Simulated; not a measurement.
ZrRu (CsCl type, Pm-3m), LDA in a plane-wave PAW code, all energies at zero smearing, with the estimated change up to a 700 eV cutoff added, with one set of potentials and settings (totals compare only within such a set). Cell of 2 atoms (1 Zr, 1 Ru): -9837.044 eV.

```csv
element,reference phase,E (eV/atom)
Zr,"P6/mmm, 3 atoms in the cell",-4077.4793
Ru,"P6_3/mmc, 2 atoms in the cell",-5758.2926
```

Formation energy per atom, worked out: (-9837.044 − 1×(-4077.4793) − 1×(-5758.2926))/2 = -0.636 eV/atom (-61 kJ per mol of atoms), at 0 K, without zero-point energy or fitted corrections.

Measured, for comparison: ΔH_f (eV/atom) -0.71 [room temperature; 298 K; as given in Amanda Wang, Ryan Kingsbury, Matthew McDermott et al., Scientific Reports (2021), doi:10.1038/s41598-021-94550-5] against -0.64. The calculation is for a static lattice.

The first step of the workflow began from a Materials Project structure, measured or hypothetical; the Crystallography Open Database files this formula in space group No. 221, but the cells were not matched. Its standing as an ambient phase is unchecked. Symmetry was held in the LDA relaxation; of distortions, only those at the zone centre were tested. The run is not spin-polarised. The references are the lowest solids computed at this level, not always the standard phases.

Potentials: the later of the program's two PAW sets.
